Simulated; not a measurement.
# CH₂Si (triplet): wB97M-V, B2PLYP over a scan of the distance Si1–H3, cc-pVDZ, part 2 of 3

Gaussian basis; cc-pVDZ, all electrons in the functionals, frozen cores in the correlation of double hybrids and RPA.

## (9) wB97M-V, 2.746 Å

The input, in.yaml:

```yaml
crystal:
  periodic: [false, false, false]
  atoms:
    - {symbol: Si, position_ang: [0.000000, -0.024380, 0.460013]}
    - {symbol: C, position_ang: [0.000000, -0.024380, -1.360243]}
    - {symbol: H, position_ang: [0.000000, 2.206722, 2.060857]}
    - {symbol: H, position_ang: [0.000000, -1.236869, 1.329989]}
basis:
  gaussian: {orbitals: cc-pVDZ}
magnetization: {spin_polarized: true, initial_magnetization: 2}
hamiltonian: {xc: {name: wB97M-V}}
output: {forces: true, orbitals: {seedname: orbitals}}
```

Run with:

```bash
$ dft run in.yaml --threads 1 --pin off --events-out ev --progress --plain --max-ram 2393MiB
```

The program printed:

```text
Functional definition: wB97M-V
  name "wB97M-V"
  cite "Mardirossian & Head-Gordon, J. Chem. Phys. 144, 214110 (2016) doi:10.1063/1.4952647"
  cite "Becke, J. Chem. Phys. 107, 8554 (1997) doi:10.1063/1.475007"
  cite "Vydrov & Van Voorhis, J. Chem. Phys. 133, 244103 (2010) doi:10.1063/1.3521275"
  # Of w^i u^j: cxij and so on, Table III.
  parameter omega = 0.3/bohr
  parameter cx = 0.15
  parameter cx01 = 1.007
  parameter cx10 = 0.259
  parameter css00 = 0.443
  parameter css04 = -1.437
  parameter css10 = -4.535
  parameter css20 = -3.390
  parameter css43 = 4.278
  parameter cos00 = 1.000
  parameter cos10 = 1.358
  parameter cos20 = 2.924
  parameter cos21 = -8.812
  parameter cos60 = -1.390
  parameter cos61 = 9.142
  parameter b = 6.0
  parameter c = 0.01
  gx(w, u) = 1 - cx + cx01*u + cx10*w
  gss(w, u) = css00 + css04*u^4 + css10*w + css20*w^2 + css43*w^4*u^3
  gos(w, u) = cos00 + cos10*w + (cos20 + cos21*u)*w^2 + (cos60 + cos61*u)*w^6
  exchange = spin_sum(e_x_unif_sr(omega)*gx(b97_w, b97_u_x)) + cx*exact_x_sr(omega) + exact_x_lr(omega)
  correlation = spin_sum(e_c_pw_mod_same_spin*gss(b97_w, b97_u_same))
      + integral(e_c_pw_mod_opposite_spin*gos(b97_w_opposite, b97_u_opposite)) + vv10(b, c)
403 factors; integrals over basis functions are off by at most 1.4e-3 eV
142 factors; integrals over basis functions are off by at most 2.3e-5 eV
mean field evaluation 1: about -8934.7737 eV, gradient 1.4e1 eV
mean field evaluation 2: about -8934.3830 eV, gradient 1.6e1 eV
mean field evaluation 4: about -8936.4105 eV, gradient 1.2e0 eV
mean field evaluation 8: about -8936.6038 eV, gradient 2.2e-1 eV
mean field evaluation 16: about -8936.6095 eV, gradient 1.7e-2 eV
mean field evaluation 32: about -8936.6096 eV, gradient 2.7e-5 eV
mean field -8936.60957500 eV, -328.4143444298 hartree, gradient 6.3e-6 eV, S^2 2.252419; 3 other end points of the search recorded, 0 dependent functions left out
the calculation of the forces begins
reference -8936.60960867 eV, -328.4143456672 hartree; 12, 10 occupied and 30, 32 virtual orbitals, 403 factors
Total energy: -8936.60960867 eV, -328.4143456672 hartree
Atom 0 at     0.000000    -0.024380     0.460013 Å, force    -0.000000     0.958839    -0.259785 eV/Å
Atom 1 at     0.000000    -0.024380    -1.360243 Å, force     0.000000    -0.079698     0.665627 eV/Å
Atom 2 at     0.000000     2.206722     2.060857 Å, force     0.000000    -0.710585    -0.473687 eV/Å
Atom 3 at     0.000000    -1.236869     1.329989 Å, force     0.000000    -0.168556     0.067846 eV/Å
Dipole moment:    -0.000000    -0.241966     0.498294 e Å
```

It took 18 s on 1 thread of Arm Neoverse N1, shared host.

From the report: ⟨S²⟩ of the determinant 2.252 (pure triplet: 2.00).

From 1.492 Å: +2.864 eV.

## (10) wB97M-V, 3.262 Å

The input, in.yaml:

```yaml
crystal:
  periodic: [false, false, false]
  atoms:
    - {symbol: Si, position_ang: [0.000000, -0.034415, 0.452813]}
    - {symbol: C, position_ang: [0.000000, -0.034415, -1.367443]}
    - {symbol: H, position_ang: [0.000000, 2.615933, 2.354471]}
    - {symbol: H, position_ang: [0.000000, -1.246904, 1.322789]}
basis:
  gaussian: {orbitals: cc-pVDZ}
magnetization: {spin_polarized: true, initial_magnetization: 2}
hamiltonian: {xc: {name: wB97M-V}}
output: {forces: true, orbitals: {seedname: orbitals}}
```

Same command.

The program printed:

```text
Functional definition: wB97M-V
  name "wB97M-V"
  cite "Mardirossian & Head-Gordon, J. Chem. Phys. 144, 214110 (2016) doi:10.1063/1.4952647"
  cite "Becke, J. Chem. Phys. 107, 8554 (1997) doi:10.1063/1.475007"
  cite "Vydrov & Van Voorhis, J. Chem. Phys. 133, 244103 (2010) doi:10.1063/1.3521275"
  # Of w^i u^j: cxij and so on, Table III.
  parameter omega = 0.3/bohr
  parameter cx = 0.15
  parameter cx01 = 1.007
  parameter cx10 = 0.259
  parameter css00 = 0.443
  parameter css04 = -1.437
  parameter css10 = -4.535
  parameter css20 = -3.390
  parameter css43 = 4.278
  parameter cos00 = 1.000
  parameter cos10 = 1.358
  parameter cos20 = 2.924
  parameter cos21 = -8.812
  parameter cos60 = -1.390
  parameter cos61 = 9.142
  parameter b = 6.0
  parameter c = 0.01
  gx(w, u) = 1 - cx + cx01*u + cx10*w
  gss(w, u) = css00 + css04*u^4 + css10*w + css20*w^2 + css43*w^4*u^3
  gos(w, u) = cos00 + cos10*w + (cos20 + cos21*u)*w^2 + (cos60 + cos61*u)*w^6
  exchange = spin_sum(e_x_unif_sr(omega)*gx(b97_w, b97_u_x)) + cx*exact_x_sr(omega) + exact_x_lr(omega)
  correlation = spin_sum(e_c_pw_mod_same_spin*gss(b97_w, b97_u_same))
      + integral(e_c_pw_mod_opposite_spin*gos(b97_w_opposite, b97_u_opposite)) + vv10(b, c)
405 factors; integrals over basis functions are off by at most 1.4e-3 eV
142 factors; integrals over basis functions are off by at most 5.1e-5 eV
mean field evaluation 1: about -8933.9396 eV, gradient 1.5e1 eV
mean field evaluation 2: about -8933.2825 eV, gradient 1.9e1 eV
mean field evaluation 4: about -8936.2587 eV, gradient 1.4e0 eV
mean field evaluation 8: about -8936.3998 eV, gradient 1.6e-1 eV
mean field evaluation 16: about -8936.4015 eV, gradient 1.3e-2 eV
mean field evaluation 32: about -8936.4016 eV, gradient 3.9e-5 eV
mean field -8936.40156477 eV, -328.4067001949 hartree, gradient 1.1e-7 eV, S^2 2.196613; 3 other end points of the search recorded, 0 dependent functions left out
the calculation of the forces begins
reference -8936.40159985 eV, -328.4067014841 hartree; 12, 10 occupied and 30, 32 virtual orbitals, 405 factors
Total energy: -8936.40159985 eV, -328.4067014841 hartree
Atom 0 at     0.000000    -0.034415     0.452813 Å, force     0.000000     0.535440    -0.811402 eV/Å
Atom 1 at     0.000000    -0.034415    -1.367443 Å, force     0.000000    -0.137037     0.882819 eV/Å
Atom 2 at     0.000000     2.615933     2.354471 Å, force    -0.000000    -0.124219    -0.080745 eV/Å
Atom 3 at     0.000000    -1.246904     1.322789 Å, force     0.000000    -0.274184     0.009328 eV/Å
Dipole moment:    -0.000000    -0.202489     0.534140 e Å
```

Run time: 43 s. Hardware: 1 thread of Arm Neoverse N1, shared host.

From the report: ⟨S²⟩ of the determinant 2.197 (pure triplet: 2.00).

From 1.492 Å: +3.072 eV.

## (11) wB97M-V, 4.130 Å

The input, in.yaml:

```yaml
crystal:
  periodic: [false, false, false]
  atoms:
    - {symbol: Si, position_ang: [0.000000, -0.051294, 0.440702]}
    - {symbol: C, position_ang: [0.000000, -0.051294, -1.379554]}
    - {symbol: H, position_ang: [0.000000, 3.304296, 2.848380]}
    - {symbol: H, position_ang: [0.000000, -1.263783, 1.310678]}
basis:
  gaussian: {orbitals: cc-pVDZ}
magnetization: {spin_polarized: true, initial_magnetization: 2}
hamiltonian: {xc: {name: wB97M-V}}
output: {orbitals: {seedname: orbitals}}
```

Launched as before.

The program printed (excerpt; [...] marks lines left out):

```text
Functional definition: wB97M-V
  name "wB97M-V"
  cite "Mardirossian & Head-Gordon, J. Chem. Phys. 144, 214110 (2016) doi:10.1063/1.4952647"
  cite "Becke, J. Chem. Phys. 107, 8554 (1997) doi:10.1063/1.475007"
  cite "Vydrov & Van Voorhis, J. Chem. Phys. 133, 244103 (2010) doi:10.1063/1.3521275"
  # Of w^i u^j: cxij and so on, Table III.
[...]
  gx(w, u) = 1 - cx + cx01*u + cx10*w
[...]
404 factors; integrals over basis functions are off by at most 1.4e-3 eV
142 factors; integrals over basis functions are off by at most 9.7e-5 eV
[...]
mean field -8936.36407379 eV, -328.4053224266 hartree, gradient 6.1e-6 eV, S^2 2.130186; 6 other end points of the search recorded, 0 dependent functions left out
reference -8936.36411077 eV, -328.4053237857 hartree; 12, 10 occupied and 30, 32 virtual orbitals, 404 factors
Total energy: -8936.36411077 eV, -328.4053237857 hartree
```

It took 45 s on 1 thread of Arm Neoverse N1, shared host.

From the report: ⟨S²⟩ of the determinant 2.130 (pure triplet: 2.00).

From 1.492 Å: +3.109 eV.

## (12) wB97M-V, 5.041 Å

The input, in.yaml:

```yaml
crystal:
  periodic: [false, false, false]
  atoms:
    - {symbol: Si, position_ang: [0.000000, -0.069010, 0.427990]}
    - {symbol: C, position_ang: [0.000000, -0.069010, -1.392266]}
    - {symbol: H, position_ang: [0.000000, 4.026760, 3.366757]}
    - {symbol: H, position_ang: [0.000000, -1.281499, 1.297966]}
basis:
  gaussian: {orbitals: cc-pVDZ}
magnetization: {spin_polarized: true, initial_magnetization: 2}
hamiltonian: {xc: {name: wB97M-V}}
output: {orbitals: {seedname: orbitals}}
```

Launched as before.

The program printed (excerpt; [...] marks lines left out):

```text
Functional definition: wB97M-V
  name "wB97M-V"
  cite "Mardirossian & Head-Gordon, J. Chem. Phys. 144, 214110 (2016) doi:10.1063/1.4952647"
  cite "Becke, J. Chem. Phys. 107, 8554 (1997) doi:10.1063/1.475007"
  cite "Vydrov & Van Voorhis, J. Chem. Phys. 133, 244103 (2010) doi:10.1063/1.3521275"
  # Of w^i u^j: cxij and so on, Table III.
[...]
  gx(w, u) = 1 - cx + cx01*u + cx10*w
[...]
403 factors; integrals over basis functions are off by at most 1.4e-3 eV
142 factors; integrals over basis functions are off by at most 1.2e-4 eV
[...]
mean field -8936.36131395 eV, -328.4052210045 hartree, gradient 3.7e-6 eV, S^2 2.121575; 6 other end points of the search recorded, 0 dependent functions left out
reference -8936.36135499 eV, -328.4052225124 hartree; 12, 10 occupied and 30, 32 virtual orbitals, 403 factors
Total energy: -8936.36135499 eV, -328.4052225124 hartree
```

Run time: 32 s. Hardware: 1 thread of Arm Neoverse N1, shared host.

From the report: ⟨S²⟩ of the determinant 2.122 (pure triplet: 2.00).

From 1.492 Å: +3.112 eV.

## (13) B2PLYP, 1.183 Å

The input, in.yaml:

```yaml
crystal:
  periodic: [false, false, false]
  atoms:
    - {symbol: Si, position_ang: [0.000000, 0.006015, 0.481822]}
    - {symbol: C, position_ang: [0.000000, 0.006015, -1.338434]}
    - {symbol: H, position_ang: [0.000000, 0.967193, 1.171479]}
    - {symbol: H, position_ang: [0.000000, -1.206474, 1.351798]}
basis:
  gaussian: {orbitals: cc-pVDZ}
magnetization: {spin_polarized: true, initial_magnetization: 2}
hamiltonian: {xc: {name: B2PLYP}}
correlation: {electrons: outside_noble_gas}
```

Launched as before.

The program printed (excerpt; [...] marks lines left out):

```text
Functional definition: B2PLYP
  name "B2PLYP"
  cite "Grimme, J. Chem. Phys. 124, 034108 (2006) doi:10.1063/1.2148954"
  cite "Becke, Phys. Rev. A 38, 3098 (1988) doi:10.1103/PhysRevA.38.3098"
  cite "Lee, Yang & Parr, Phys. Rev. B 37, 785 (1988) doi:10.1103/PhysRevB.37.785"
[...]
402 factors; integrals over basis functions are off by at most 1.3e-3 eV
[...]
mean field -8932.95880045 eV, -328.2801809395 hartree, gradient 1.3e-6 eV, S^2 2.006203; 2 other end points of the search recorded, 0 dependent functions left out
6 core orbitals not correlated: weight in the atoms' cores, before any rotation towards them, 1.000 or more for the frozen orbitals, at most 0.000 for the correlated occupied ones
reference -8932.95891683 eV, -328.2801852165 hartree; 6, 4 occupied and 30, 32 virtual orbitals, 402 factors
second order -5.95617437 eV of doubles, -0.00000000 eV of singles
Total energy: -8934.56708391 eV, -328.3392842667 hartree
```

It took 4.7 s on 1 thread of Arm Neoverse N1, shared host.

From the report: ⟨S²⟩ of the determinant 2.006 (pure triplet: 2.00).

## (14) B2PLYP, 1.335 Å

The input, in.yaml:

```yaml
crystal:
  periodic: [false, false, false]
  atoms:
    - {symbol: Si, position_ang: [0.000000, 0.003059, 0.479701]}
    - {symbol: C, position_ang: [0.000000, 0.003059, -1.340555]}
    - {symbol: H, position_ang: [0.000000, 1.087735, 1.257970]}
    - {symbol: H, position_ang: [0.000000, -1.209430, 1.349677]}
basis:
  gaussian: {orbitals: cc-pVDZ}
magnetization: {spin_polarized: true, initial_magnetization: 2}
hamiltonian: {xc: {name: B2PLYP}}
correlation: {electrons: outside_noble_gas}
```

Launched as before.

The program printed (excerpt; [...] marks lines left out):

```text
Functional definition: B2PLYP
  name "B2PLYP"
  cite "Grimme, J. Chem. Phys. 124, 034108 (2006) doi:10.1063/1.2148954"
  cite "Becke, Phys. Rev. A 38, 3098 (1988) doi:10.1103/PhysRevA.38.3098"
  cite "Lee, Yang & Parr, Phys. Rev. B 37, 785 (1988) doi:10.1103/PhysRevB.37.785"
[...]
402 factors; integrals over basis functions are off by at most 1.3e-3 eV
[...]
mean field -8934.05026510 eV, -328.3202915256 hartree, gradient 5.2e-6 eV, S^2 2.006262; 2 other end points of the search recorded, 0 dependent functions left out
6 core orbitals not correlated: weight in the atoms' cores, before any rotation towards them, 1.000 or more for the frozen orbitals, at most 0.000 for the correlated occupied ones
reference -8934.05038159 eV, -328.3202958066 hartree; 6, 4 occupied and 30, 32 virtual orbitals, 402 factors
second order -5.97914119 eV of doubles, -0.00000000 eV of singles
Total energy: -8935.66474971 eV, -328.3796227408 hartree
```

Wall time 4.3 s (1 thread of Arm Neoverse N1, shared host).

From the report: ⟨S²⟩ of the determinant 2.006 (pure triplet: 2.00).

## (15) B2PLYP, 1.492 Å

The input, in.yaml:

```yaml
crystal:
  periodic: [false, false, false]
  atoms:
    - {symbol: Si, position_ang: [0.000000, 0.000000, 0.477506]}
    - {symbol: C, position_ang: [0.000000, 0.000000, -1.342750]}
    - {symbol: H, position_ang: [0.000000, 1.212489, 1.347482]}
    - {symbol: H, position_ang: [0.000000, -1.212489, 1.347482]}
basis:
  gaussian: {orbitals: cc-pVDZ}
magnetization: {spin_polarized: true, initial_magnetization: 2}
hamiltonian: {xc: {name: B2PLYP}}
correlation: {electrons: outside_noble_gas}
```

Same command.

The program printed (excerpt; [...] marks lines left out):

```text
Functional definition: B2PLYP
  name "B2PLYP"
  cite "Grimme, J. Chem. Phys. 124, 034108 (2006) doi:10.1063/1.2148954"
  cite "Becke, Phys. Rev. A 38, 3098 (1988) doi:10.1103/PhysRevA.38.3098"
  cite "Lee, Yang & Parr, Phys. Rev. B 37, 785 (1988) doi:10.1103/PhysRevB.37.785"
[...]
402 factors; integrals over basis functions are off by at most 1.3e-3 eV
[...]
mean field -8934.33019379 eV, -328.3305787154 hartree, gradient 8.3e-6 eV, S^2 2.006326; 2 other end points of the search recorded, 0 dependent functions left out
6 core orbitals not correlated: weight in the atoms' cores, before any rotation towards them, 1.000 or more for the frozen orbitals, at most 0.000 for the correlated occupied ones
reference -8934.33031095 eV, -328.3305830207 hartree; 6, 4 occupied and 30, 32 virtual orbitals, 402 factors
second order -6.02804557 eV of doubles, -0.00000000 eV of singles
Total energy: -8935.95788325 eV, -328.3903951997 hartree
```

Wall time 4.2 s (1 thread of Arm Neoverse N1, shared host).

From the report: ⟨S²⟩ of the determinant 2.006 (pure triplet: 2.00).

(Continued in part 3 of 3.)
